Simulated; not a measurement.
For chalcopyrite AgAlSe2, PBE (plane waves, PAW) gives:

lattice parameter a: 6.029 Å
c axis length: 11.122 Å
cohesive energy: 3.42 eV/atom
band gap at the measured cell (atoms relaxed with PBEsol): 1.23 eV
enthalpy of formation: -0.619 eV/atom

Task: What does HSE06 (plane waves, PAW) give for the same quantities?

Result: 
- lattice constant a: 6.009 Å (falls by 0.3 %)
- lattice parameter c: 10.993 Å (drops by 1.2 %)
- cohesive energy: 3.42 eV/atom (hardly moves)
- band gap at the measured cell (atoms relaxed with PBEsol): 2.29 eV (increases by 1.06 eV)
- formation enthalpy: -0.771 eV/atom (moves by -0.152 eV/atom)

For comparison: band gap 2.55 eV (measured, temperature not stated, not corrected to a static lattice, direct or pseudo-direct at Γ; as tabulated in Ghosh et al. (2024), arXiv:2401.16805).

Changes are worked out from the printed values.

Unless a cell is named, each level is at its own relaxed cell (PBE 25.26, HSE06 24.81 Å³/atom).

Spin–orbit coupling is included only where a level's name says +SOC; with heavier elements it mostly lowers gaps and can invert bands. Density-functional gaps are differences of (generalised) Kohn–Sham levels.

Caveats: an element that serves as reference relaxed to a cell well above its measured volume (PBE). The program's density-functional and Hartree–Fock values are scalar-relativistic unless marked +SOC, with PAW data made under PBE.
